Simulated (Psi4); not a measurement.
# SF4 (sulfur tetrafluoride), step by step

Aim: a structure relaxation (PBE0-D4/def2-SVP), then vibrational wavenumbers of SF4 (sulfur tetrafluoride). 

Program for the calculation: Psi4 1.11.

**What was measured.**

NIST CCCBDB quotes, for the gas: dipole moment 0.63 D.

How close the calculation comes is told below.

### Step 1. The molecule

SF4 has 5 atoms, charge 0, and is taken as a singlet. As SMILES, `FS(F)(F)F`. Geometry: relaxed at PBE0-D4/def2-TZVP. The run starts from this shape.

Bond lengths: F1–S2 1.553 Å, S2–F3 1.649 Å, S2–F4 1.649 Å, S2–F5 1.553 Å. Angles: F1–S2–F3 87.6°, F1–S2–F4 87.6°, F1–S2–F5 101.3°, F3–S2–F4 172.5°, F3–S2–F5 87.6°, F4–S2–F5 87.6°.

### Step 2. A structure relaxation at PBE0-D4/def2-SVP (density fitting) (run 1)

File calc.py:

```python
import psi4

psi4.set_memory('1600 MB')
psi4.set_num_threads(1)
psi4.core.set_output_file('output.dat', False)

geom = psi4.geometry("""
0 1
F
S 1 1.553097
F 2 1.648978 1 87.63915
F 2 1.649013 1 87.63669 3 -174.22869
F 2 1.55309 1 101.28129 4 87.1125
""")

psi4.set_options({
    'basis': 'def2-SVP',
    'geom_maxiter': 60,
})

e, wfn = psi4.optimize("pbe0-d4", molecule=geom, return_wfn=True)
print('E =', round(e, 9))
print(geom.to_string(dtype='xyz', units='Angstrom'))
for k, v in sorted(psi4.core.scalar_variables().items()):
    print(f'{k:45s} {v:18.10f}')
```

Launch:

```
$ python calc.py
```

output.dat:

```text
[...]
  Running in c1 symmetry.
[...]
  Nuclear repulsion =  298.719021798972108
[...]
  Multiplicity = 1
[...]
  Nalpha       = 26
  Nbeta        = 26
[...]
    Number of basis functions: 74
[...]
   @DF-RKS iter   1:  -796.35739503279297    2.07789e-01   9.10613e-03 DIIS/ADIIS
[...]
   @DF-RKS iter   7:  -796.51625457392970   -5.68434e-13   7.98854e-09 DIIS
[...]
    Orbital Energies [Eh]
    ---------------------
    Doubly Occupied:
       1A    -89.309335     2A    -24.853156     3A    -24.852894
       4A    -24.779856     5A    -24.779741     6A     -8.279206
       7A     -6.221023     8A     -6.219671     9A     -6.213095
      10A     -1.360756    11A     -1.288489    12A     -1.221965
      13A     -1.203542    14A     -0.811825    15A     -0.645756
      16A     -0.625698    17A     -0.612356    18A     -0.542675
      19A     -0.521400    20A     -0.507543    21A     -0.502267
      22A     -0.453698    23A     -0.445068    24A     -0.433979
      25A     -0.426837    26A     -0.359686
[...]
  @DF-RKS Final Energy:  -796.51625457392970
   => Energetics <=
    Nuclear Repulsion Energy =            295.3512350944824902
    One-Electron Energy =               -1692.7351096945706104
    Two-Electron Energy =                 651.6409844024132099
    DFT Exchange-Correlation Energy =     -50.7708350984906431
    Empirical Dispersion Energy =          -0.0025292777640793
    VV10 Nonlocal Energy =                  0.0000000000000000
    Total Energy =                       -796.5162545739297002
[...]
 Multipole Moments:
 ------------------------------------------------------------------------------------
     Multipole            Electronic (a.u.)      Nuclear  (a.u.)        Total (a.u.)
 ------------------------------------------------------------------------------------
 L = 1.  Multiply by 2.5417464519 to convert [e a0] to [Debye]
 Dipole X            :         -0.1955182            0.4894086            0.2938904
 Dipole Y            :         -0.0103280            0.0258491            0.0155211
 Dipole Z            :         -0.1609732            0.4028262            0.2418530
 Magnitude           :                                                    0.3809269
[...]
  -Total Gradient:
     Atom            X                  Y                   Z
    ------   -----------------  -----------------  -----------------
       1       -0.000088787486    -0.000005197641     0.000011889438
       2        0.000008332440     0.000000291207    -0.000002792287
       3       -0.000019393597    -0.000039933776    -0.000013505805
       4       -0.000024046577     0.000037731451    -0.000012905890
       5       -0.000006028257     0.000000246786    -0.000089924157
[...]
    Final optimized geometry and variables:
    Molecular point group: c1
    Full point group: C1
    Geometry (in Angstrom), charge = 0, multiplicity = 1:
    F
    S             1    1.580812
    F             2    1.657987      1   87.519001
    F             2    1.657988      1   87.519201      3 -173.953012
    F             2    1.580817      1  101.159386      4   86.976407
[...]
```

Standard output:

```text
Some dependencies such as QCElemental have not yet finished migration to pydantic v2. If issues are encountered please downgrade pydantic or upgrade QCElemental as appropriate
Optimizer: Optimization complete!
E = -796.516254574
5
0 1 F4S
F                     0.303237844306     0.016016129687    -1.331220235301
S                     0.303237844306     0.016016129687     0.249591356663
F                     0.303237844306    -1.640417164776     0.177820269205
F                     0.128742428976     1.663233349067     0.177826057833
F                    -1.245531634881    -0.065785570730     0.555541100696

CURRENT ENERGY                                   -796.5162545739
CURRENT REFERENCE ENERGY                         -796.5162545739
DD SOLVATION ENERGY                                 0.0000000000
DFT FUNCTIONAL TOTAL ENERGY                      -796.5137252962
DFT TOTAL ENERGY                                 -796.5162545739
DFT VV10 ENERGY                                     0.0000000000
DFT XC ENERGY                                     -50.7708350985
DISPERSION CORRECTION ENERGY                       -0.0025292778
GRID ELECTRONS ALPHA                               26.0000057445
GRID ELECTRONS BETA                                26.0000057445
GRID ELECTRONS TOTAL                               52.0000114891
NUCLEAR REPULSION ENERGY                          295.3512350945
ONE-ELECTRON ENERGY                             -1692.7351096946
OPTIMIZATION ITERATIONS                             5.0000000000
PBE0-D4(BJ,EEQ)ATM DISPERSION CORRECTION ENERGY      -0.0025292778
PCM POLARIZATION ENERGY                             0.0000000000
PE ENERGY                                           0.0000000000
SCF ITERATION ENERGY                             -796.5162545739
SCF ITERATIONS                                      7.0000000000
SCF TOTAL ENERGY                                 -796.5162545739
TWO-ELECTRON ENERGY                               651.6409844024
XC GRID RADIAL POINTS                              75.0000000000
XC GRID SPHERICAL POINTS                          302.0000000000
XC GRID TOTAL POINTS                           107670.0000000000
```

Run time: 32 s. Hardware: 1 thread of AMD EPYC 7R43 (Zen 3), shared host; peak memory 0.46 GiB.

The path in brief:

```csv
step,energy from the first frame kept (eV),largest force (eV/Å)
0,0.0000,1.4122
1,-0.0297,0.5114
2,-0.0327,0.0837
3,-0.0328,0.0204
4,-0.0328,0.0046
```

After the run. Bond lengths: F1–S2 1.581 Å, S2–F3 1.658 Å, S2–F4 1.658 Å, S2–F5 1.581 Å. Angles: F1–S2–F3 87.5°, F1–S2–F4 87.5°, F1–S2–F5 101.2°, F3–S2–F4 172.2°, F3–S2–F5 87.5°, F4–S2–F5 87.5°.

### Step 3. The harmonic vibrations at PBE0-D4/def2-SVP (density fitting) (run 2)

File input.inp:

```
memory 1.6 GB

molecule mol {
  0 1
  F
  S 1 1.580812
  F 2 1.657988 1 87.51901
  F 2 1.657987 1 87.51921 3 -173.95306
  F 2 1.580817 1 101.15942 3 -86.97665
}

set t 500.0
set rotational_symmetry_number 2

e_tot, wfn = freq('pbe0-d4/def2-SVP', return_wfn=True)
```

Launch:

```
$ psi4 -n 1 input.inp input.out
```

input.out, shortened:

```text
[...]
  Running in c1 symmetry.
[...]
  Nuclear repulsion =  295.351228472935304
[...]
  Multiplicity = 1
[...]
  Nalpha       = 26
  Nbeta        = 26
[...]
    Number of basis functions: 74
[...]
   @DF-RKS iter   1:  -796.35179087424933    1.09400e-01   9.23266e-03 DIIS/ADIIS
[...]
   @DF-RKS iter  11:  -796.51625448870629   -1.13687e-12   4.94148e-09 DIIS
[...]
  @DF-RKS Final Energy:  -796.51625448870629
   => Energetics <=
    Nuclear Repulsion Energy =            295.3560402411490600
    One-Electron Energy =               -1692.7445687638914933
    Two-Electron Energy =                 651.6456747842681807
    DFT Exchange-Correlation Energy =     -50.7708714617129075
    Empirical Dispersion Energy =          -0.0025292885190729
    VV10 Nonlocal Energy =                  0.0000000000000000
    Total Energy =                       -796.5162544887062950
[...]
 Multipole Moments:
[...]
  -Total Gradient:
     Atom            X                  Y                   Z
    ------   -----------------  -----------------  -----------------
       1       -0.000102144881    -0.000043627716     0.000004293332
       2       -0.000016321915     0.000026734083    -0.000001727886
       3       -0.000025213849    -0.000029517046    -0.000014234959
       4       -0.000035525988     0.000030110042     0.000023838911
       5        0.000052086748     0.000009465109    -0.000119102940
[...]
  ==> Harmonic Vibrational Analysis <==
[...]
  Freq [cm^-1]                 215.1227            345.2683            452.6976
[...]
  IR activ [km/mol]             0.4006             12.5354              0.0000
[...]
  Freq [cm^-1]                 518.1147            518.3627            601.7326
[...]
  IR activ [km/mol]             4.3527             26.6556              3.6061
[...]
  Freq [cm^-1]                 834.5391            889.9410            906.6873
[...]
  IR activ [km/mol]            583.3305            166.9945            123.4719
[...]
  Total E_0, Enthalpy at 0 [K]                                                         -796.50422023 [Eh]
[...]
  Total H, Enthalpy at  500.00 [K]                                                     -796.49204028 [Eh]
[...]
  Total G, Gibbs energy at  500.00 [K]                                                 -796.55641432 [Eh]
[...]
```

The script printed:

```text
Warning: used thermodynamics relations inappropriate for low-frequency modes: ['215.1227' '345.2683' '452.6976' '518.1147' '518.3627' '601.7326']
```

Run time: 3 min. Hardware: 1 thread of AMD EPYC 7R43 (Zen 3), shared host; peak memory 0.44 GiB.

### Step 4. What came out

| quantity | value |
| --- | --- |
| run 1, PBE0-D4/def2-SVP: total energy at the end | -796.51625 Eh |
| run 1, PBE0-D4/def2-SVP: dipole moment | 0.97 D |
| run 1, PBE0-D4/def2-SVP: HOMO energy | -9.79 eV |
| run 1, PBE0-D4/def2-SVP: LUMO energy | -2.04 eV |
| run 1, PBE0-D4/def2-SVP: HOMO–LUMO gap | 7.75 eV |
| run 1, PBE0-D4/def2-SVP: dispersion energy | -6.64 kJ/mol |
| run 2, PBE0-D4/def2-SVP: lowest harmonic wavenumber | 215 cm⁻¹ |
| run 2, PBE0-D4/def2-SVP: highest harmonic wavenumber | 907 cm⁻¹ |
| run 2, PBE0-D4/def2-SVP: zero-point energy | 31.6 kJ/mol |
| run 2, PBE0-D4/def2-SVP: ideal-gas entropy at 500 K (symmetry number 2 as used) | 80.8 cal/(mol K) |

What this shows: The optimisation (run 1, PBE0-D4/def2-SVP) took 5 steps and changed the energy by -0.033 eV. All 9 modes (run 2, PBE0-D4/def2-SVP) are real, so the shape is a minimum at this level. Experiment gives 0.63 D for the dipole moment (NIST CCCBDB), so the computed value is 0.34 D (54 %) too high.
